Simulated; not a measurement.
# BNH (doublet): correlated methods under varied settings at angle N2–B1–H3 = 157.2°, part 2 of 2

Gaussian basis; the settings change from run to run.

## 5. BCCD(T) on ROHF/6-31G

Contents of in.yaml:

```yaml
crystal:
  periodic: [false, false, false]
  atoms:
    - {symbol: B, position_ang: [-0.149024, 0.000000, 0.649252]}
    - {symbol: N, position_ang: [0.109050, 0.000000, -0.630651]}
    - {symbol: H, position_ang: [0.083005, 0.000000, 1.799984]}
basis:
  gaussian: {orbitals: 6-31G}
magnetization: {spin_polarized: false, initial_magnetization: 1}
correlation: {method: bccd_t, electrons: all, diis_vectors: 1}
accuracy: high
scf: {lower_state_search: full}
output: {forces: true}
```

Started as:

```
$ dft run in.yaml --threads 1 --pin off --events-out ev --progress --plain --max-ram 2393MiB
```

The program printed, shortened:

```text
Functional definition: HF
  name "HF"
  cite "Fock, Z. Phys. 61, 126 (1930) doi:10.1007/BF01340294"
  parent pbe
[...]
468 factors; integrals over basis functions are off by at most 3.4e-9 eV
[...]
mean field -2165.68510512 eV, -79.5874596590 hartree, gradient 2.2e-8 eV, S^2 0.750000; 17 other end points of the search recorded, 0 dependent functions left out
[...]
determinant -2165.68510512 eV, -79.5874596590 hartree, with singles and doubles -2170.02633019 eV, -79.7469967378 hartree
determinant -2165.67810607 eV, -79.5872024487 hartree, with singles and doubles -2170.00846660 eV, -79.7463402628 hartree
determinant -2164.50277558 eV, -79.5440098499 hartree, with singles and doubles -2169.35422298 eV, -79.7222972532 hartree
determinant -2165.68510512 eV, -79.5874596590 hartree, with singles and doubles -2170.04549254 eV, -79.7477009411 hartree
determinant -2165.67810607 eV, -79.5872024487 hartree, with singles and doubles -2170.00987115 eV, -79.7463918791 hartree
reference -2165.68510512 eV, -79.5874596590 hartree; 7, 6 occupied and 13, 14 virtual orbitals, 468 factors
second order -3.88090760 eV of doubles, -0.01395349 eV of singles
cycle   1  -4.32306987 eV  change    3.7e-2 eV  update   2.6e-2
[...]
cycle 141  -4.32094970 eV  change  -4.6e-10 eV  update  5.9e-10
perturbative correction -0.17617909 eV, -0.0064744620 hartree
[...]
Total energy: -2170.18223390 eV, -79.7527260936 hartree
Atom 0 at    -0.149024     0.000000     0.649252 Å, force     0.165432     0.000000     1.976002 eV/Å
Atom 1 at     0.109050     0.000000    -0.630651 Å, force     0.134330    -0.000000    -2.241696 eV/Å
Atom 2 at     0.083005     0.000000     1.799984 Å, force    -0.299762    -0.000000     0.265693 eV/Å
Dipole moment:    -0.178528     0.000000     0.460488 e Å
```

Run time: 3.2 s. Hardware: 1 thread of Intel Xeon Platinum 8488C, shared host.

From the report: correlation -4.4971 eV; largest double amplitude 0.11.

## 6. HF/6-31G

Edit in.yaml of step 5 so:

```diff
@@ -9,5 +9,5 @@
 magnetization: {spin_polarized: false, initial_magnetization: 1}
-correlation: {method: bccd_t, electrons: all, diis_vectors: 1}
+hamiltonian: {xc: hf}
 accuracy: high
 scf: {lower_state_search: full}
-output: {forces: true}
+output: {forces: true, orbitals: {seedname: orbitals}}
```

Same command.

The program printed, shortened:

```text
Functional definition: HF
  name "HF"
  cite "Fock, Z. Phys. 61, 126 (1930) doi:10.1007/BF01340294"
  parent pbe
[...]
468 factors; integrals over basis functions are off by at most 3.4e-9 eV
[...]
mean field -2165.68510512 eV, -79.5874596590 hartree, gradient 2.2e-8 eV, S^2 0.750000; 10 other end points of the search recorded, 0 dependent functions left out
[...]
reference -2165.68510512 eV, -79.5874596590 hartree; 7, 6 occupied and 13, 14 virtual orbitals, 468 factors
Total energy: -2165.68510512 eV, -79.5874596590 hartree
Atom 0 at    -0.149024     0.000000     0.649252 Å, force     1.376455     0.000000     0.431335 eV/Å
Atom 1 at     0.109050     0.000000    -0.630651 Å, force    -0.608533    -0.000000    -0.181500 eV/Å
Atom 2 at     0.083005     0.000000     1.799984 Å, force    -0.767922    -0.000000    -0.249836 eV/Å
Dipole moment:    -0.201397     0.000000     0.651936 e Å
```

Run time: 0.39 s. Hardware: 1 thread of Intel Xeon Platinum 8488C, shared host.

## 7. HF/cc-pVDZ

Edit in.yaml of step 6 so:

```diff
@@ -7,7 +7,5 @@
 basis:
-  gaussian: {orbitals: 6-31G}
+  gaussian: {orbitals: cc-pVDZ}
 magnetization: {spin_polarized: false, initial_magnetization: 1}
 hamiltonian: {xc: hf}
-accuracy: high
-scf: {lower_state_search: full}
-output: {forces: true, orbitals: {seedname: orbitals}}
+output: {orbitals: {seedname: orbitals}}
```

Launched as before.

The program printed:

```text
Functional definition: HF
  name "HF"
  cite "Fock, Z. Phys. 61, 126 (1930) doi:10.1007/BF01340294"
  parent pbe
  exchange = exact_x
  correlation = 0
311 factors; integrals over basis functions are off by at most 1.2e-3 eV
mean field evaluation 1: about -2165.2024 eV, gradient 2.2e1 eV
mean field evaluation 2: about -2165.2039 eV, gradient 2.2e1 eV
mean field evaluation 4: about -2166.8017 eV, gradient 2.6e0 eV
mean field evaluation 8: about -2166.8598 eV, gradient 1.4e-1 eV
mean field evaluation 16: about -2166.6406 eV, gradient 4.7e0 eV
mean field evaluation 32: about -2166.8570 eV, gradient 4.5e-1 eV
mean field evaluation 64: about -2166.6227 eV, gradient 1.3e0 eV
mean field evaluation 96: about -2166.8560 eV, gradient 3.1e-1 eV
mean field evaluation 128: about -2166.8594 eV, gradient 1.7e-2 eV
mean field -2166.86152609 eV, -79.6306923325 hartree, gradient 8.4e-6 eV, S^2 0.750000; 4 other end points of the search recorded, 0 dependent functions left out
reference -2166.86152609 eV, -79.6306923325 hartree; 7, 6 occupied and 26, 27 virtual orbitals, 311 factors
Total energy: -2166.86152609 eV, -79.6306923325 hartree
```

Wall time 0.27 s (1 thread of Intel Xeon Platinum 8488C, shared host).

## 8. CCSDT/6-31G

Contents of in.yaml:

```yaml
crystal:
  periodic: [false, false, false]
  atoms:
    - {symbol: B, position_ang: [-0.149024, 0.000000, 0.649252]}
    - {symbol: N, position_ang: [0.109050, 0.000000, -0.630651]}
    - {symbol: H, position_ang: [0.083005, 0.000000, 1.799984]}
basis:
  gaussian: {orbitals: 6-31G}
magnetization: {spin_polarized: true, initial_magnetization: 1}
hamiltonian: {xc: {name: r2SCAN}}
correlation: {method: ccsdt, electrons: valence}
```

Launched as before.

The program printed, shortened:

```text
Functional definition: r2SCAN
  name "r2SCAN"
  cite "Furness, Kaplan, Ning, Perdew & Sun, J. Phys. Chem. Lett. 11, 8208 (2020) doi:10.1021/acs.jpclett.0c02405"
  cite "Furness, Kaplan, Ning, Perdew & Sun, J. Phys. Chem. Lett. 11, 9248 (2020) doi:10.1021/acs.jpclett.0c03077"
  parent r2scan
[...]
453 factors; integrals over basis functions are off by at most 8.1e-8 eV
[...]
mean field -2177.17175739 eV, -80.0095863439 hartree, gradient 8.0e-7 eV, S^2 0.756044; 10 other end points of the search recorded, 0 dependent functions left out
2 core orbitals not correlated: weight in the atoms' cores, before any rotation towards them, 1.000 or more for the frozen orbitals, at most 0.000 for the correlated occupied ones
reference -2165.46320929 eV, -79.5793051376 hartree; 5, 4 occupied and 13, 14 virtual orbitals, 453 factors
second order -4.13947078 eV of doubles, -0.17747208 eV of singles
cycle   1  -4.18825804 eV  change    1.2e-1 eV  update   9.7e-2
[...]
cycle  24  -4.66111485 eV  change   -4.1e-7 eV  update   5.8e-7
Total energy: -2170.12432413 eV, -79.7505979488 hartree
```

Wall time 3.7 s (1 thread of Intel Xeon Platinum 8488C, shared host).

From the report: ⟨S²⟩ of the determinant 0.756 (pure doublet: 0.75); correlation -4.6611 eV; T1 0.019; largest double amplitude 0.12. The orbitals are Kohn-Sham ones, so correlation energy and T1 don't compare with those on Hartree-Fock orbitals.

## 9. CASSCF(1,6)/def2-SVP

Contents of in.yaml:

```yaml
crystal:
  periodic: [false, false, false]
  atoms:
    - {symbol: B, position_ang: [-0.149024, 0.000000, 0.649252]}
    - {symbol: N, position_ang: [0.109050, 0.000000, -0.630651]}
    - {symbol: H, position_ang: [0.083005, 0.000000, 1.799984]}
basis:
  gaussian: {orbitals: def2-SVP}
magnetization: {spin_polarized: false, initial_magnetization: 1}
correlation: {active_space: {window: {electrons: 1, orbitals: 6}}}
```

The command is unchanged.

The program printed:

```text
Functional definition: HF
  name "HF"
  cite "Fock, Z. Phys. 61, 126 (1930) doi:10.1007/BF01340294"
  parent pbe
  exchange = exact_x
  correlation = 0
339 factors; integrals over basis functions are off by at most 8.9e-4 eV
mean field evaluation 1: about -2163.2023 eV, gradient 2.2e1 eV
mean field evaluation 2: about -2163.2038 eV, gradient 2.2e1 eV
mean field evaluation 4: about -2164.8282 eV, gradient 2.6e0 eV
mean field evaluation 8: about -2164.8843 eV, gradient 1.4e-1 eV
mean field evaluation 16: about -2164.8848 eV, gradient 8.0e-3 eV
mean field evaluation 32: about -2164.8854 eV, gradient 9.1e-3 eV
mean field evaluation 64: about -2164.8858 eV, gradient 7.7e-2 eV
mean field evaluation 96: about -2164.8848 eV, gradient 1.2e-6 eV
mean field -2164.88618261 eV, -79.5580997984 hartree, gradient 7.4e-6 eV, S^2 0.750000; 9 other end points of the search recorded, 0 dependent functions left out
reference -2164.88618261 eV, -79.5580997984 hartree; 7, 6 occupied and 26, 27 virtual orbitals, 339 factors
state -2164.88618261 eV, -79.5580997984 hartree
Total energy: -2164.88618261 eV, -79.5580997984 hartree
```

Wall time 1.3 s (1 thread of Intel Xeon Platinum 8488C, shared host).

From the report: 6 determinants; active occupations 1.00, 0.00, 0.00, 0.00, 0.00, 0.00. With so small a space the active step adds no correlation: the energy is the mean field's.

## 10. HF/6-31G

Edit in.yaml of step 9 so:

```diff
@@ -7,4 +7,6 @@
 basis:
-  gaussian: {orbitals: def2-SVP}
+  gaussian: {orbitals: 6-31G}
 magnetization: {spin_polarized: false, initial_magnetization: 1}
-correlation: {active_space: {window: {electrons: 1, orbitals: 6}}}
+hamiltonian: {xc: hf}
+scf: {lower_state_search: off}
+output: {forces: true, orbitals: {seedname: orbitals}}
```

Launched as before.

The program printed, shortened:

```text
Functional definition: HF
  name "HF"
  cite "Fock, Z. Phys. 61, 126 (1930) doi:10.1007/BF01340294"
  parent pbe
[...]
290 factors; integrals over basis functions are off by at most 2.2e-4 eV
[...]
mean field -2165.68504962 eV, -79.5874576193 hartree, gradient 2.7e-6 eV, S^2 0.750000; 0 other end points of the search recorded, 0 dependent functions left out
[...]
reference -2165.68504962 eV, -79.5874576193 hartree; 7, 6 occupied and 13, 14 virtual orbitals, 290 factors
Total energy: -2165.68504962 eV, -79.5874576193 hartree
Atom 0 at    -0.149024     0.000000     0.649252 Å, force     1.376458     0.000000     0.431305 eV/Å
Atom 1 at     0.109050     0.000000    -0.630651 Å, force    -0.608537    -0.000000    -0.181513 eV/Å
Atom 2 at     0.083005     0.000000     1.799984 Å, force    -0.767921     0.000000    -0.249792 eV/Å
Dipole moment:    -0.201399     0.000000     0.651942 e Å
Checks for a lower state left out: stability, starts, cluster_reference, orbital_swaps, neighbouring_geometries, increment
```

Run time: 0.15 s. Hardware: 1 thread of Intel Xeon Platinum 8488C, shared host.

## 11. The runs in one table

Where basis and cores are those of an earlier FCI/6-31G run (-2170.1661 eV), and the state is the same kind, the miss against it is given.

```
                                                                       level         correlated  functions  energy (eV)  from FCI (meV)    time
MRCISD+Q(relaxed)(7,6)/STO-3G (excited root 1 of an average, relativity set)  outside noble gas         11   -2142.3910                   1.7 s
                                                           CASSCF(3,6)/6-31G                            20   -2167.0968          3069.2  0.72 s
                                                      CCSDT(Q) on ROHF/6-31G                all         20   -2170.2254                   4.8 s
                                                       BCCD(T) on ROHF/6-31G                all         20   -2170.1822                   3.2 s
                                                                    HF/6-31G                            20   -2165.6851          4481.0  0.39 s
                                                                  HF/cc-pVDZ                            33   -2166.8615                  0.27 s
                                            CCSDT/6-31G (on r2SCAN orbitals)            valence         20   -2170.1243            41.8   3.7 s
                                                        CASSCF(1,6)/def2-SVP                            33   -2164.8862                   1.3 s
                                                                    HF/6-31G                            20   -2165.6850          4481.0  0.15 s
```

## 12. Outcome

What follows sums up all 2 parts.

| quantity | value |
| --- | --- |
| runs | 9 |
| quickest | HF/6-31G, 0.15 s |
| slowest | CCSDT(Q) on ROHF/6-31G, 4.8 s |

What this shows: Total energies in different bases, with other cores or another treatment of relativity can't be set against each other. CCSDT(Q) on ROHF/6-31G took 32 times as long as HF/6-31G; the jobs differ in more than the method. Hartree-Fock, CASSCF and CASCI lack dynamic correlation by design. Cores frozen from Kohn-Sham orbitals shift the total energy.
